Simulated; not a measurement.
TiC (rock salt, Fm-3m), DFT-PBEsol with PAW potentials, all energies at zero smearing, with the estimated change up to a 700 eV cutoff added, with one set of potentials and settings (totals compare only within such a set). Cell of 2 atoms (1 C, 1 Ti): -2722.423 eV.

```tsv
element	reference phase	E (eV/atom)
C	P6_3/mmc, 4 atoms in the cell	-246.6950
Ti	P6/mmm, 3 atoms in the cell	-2473.9117
```

Formation energy per atom, worked out: (-2722.423 − 1×(-246.6950) − 1×(-2473.9117))/2 = -0.908 eV/atom (-88 kJ per mol of atoms), at 0 K, without zero-point energy or fitted corrections.

Measured, for comparison: ΔH_f (eV/atom) -0.96 [room temperature; 298 K; as given in Amanda Wang, Ryan Kingsbury, Matthew McDermott et al., Scientific Reports (2021), doi:10.1038/s41598-021-94550-5] against -0.91. The calculation is for a static lattice.

Symmetry was held in the PBEsol relaxation. No spin polarisation was allowed. The references are the lowest solids computed at this level, not always the standard phases.

Potentials: the later of the program's two PAW sets.
